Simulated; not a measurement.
## 1T (CdI2-type) TiSe₂ (undistorted form, which takes a superstructure on cooling): properties by level of theory

Reference values: lattice constant a 3.536 Å (measured, temperature not stated, not corrected to a static lattice; as tabulated in Björkman (2014), arXiv:1406.2436); lattice parameter c 5.996 Å (measured, temperature not stated, zero-point anharmonic expansion removed (computed with revB86b-DF2); no thermal correction; as tabulated in Björkman (2014), arXiv:1406.2436).

```
level (code)            lattice constant a (Å)  c axis length (Å)
----------------------  ----------------------  -----------------
PBEsol-D3(BJ)                   3.412              5.695
HSE06                           3.547              6.676
PBE0-D4                         3.515              5.991
Hartree–Fock                    3.707              8.020
```

Differences from the reference values (errors of the level alone only where the reference is corrected to a static lattice):

```csv
level,lattice constant a (%),lattice parameter c (%)
PBEsol-D3(BJ),-3.51,-5.02
HSE06,+0.31,+11.3
PBE0-D4,-0.59,-0.08
Hartree–Fock,+4.84,+34
```

Nearest: lattice constant a, not ranked (reference at room or unstated temperature); lattice parameter c, not ranked (reference at room or unstated temperature).

Caveats: exact exchange on metals is sensitive to the k mesh and can open a false gap (PBE0-D4); the cell comes from a level without a dispersion term, which matters for the spacing of layers, chains or molecules (HSE06, Hartree–Fock); the Hartree–Fock c is where the relaxation stopped on a nearly flat energy curve, not a located minimum, as the energy still falls slightly at larger volume, so its +34% only shows that the layers are hardly bound; the run warned that the count of filled bands differs between k points (PBE0-D4). The program's density-functional and Hartree–Fock values are scalar-relativistic unless marked +SOC, with PAW data made under PBE.

Differences are worked out from the printed values.

Static lattice: no zero-point or thermal effects.

The program is a first-principles code.
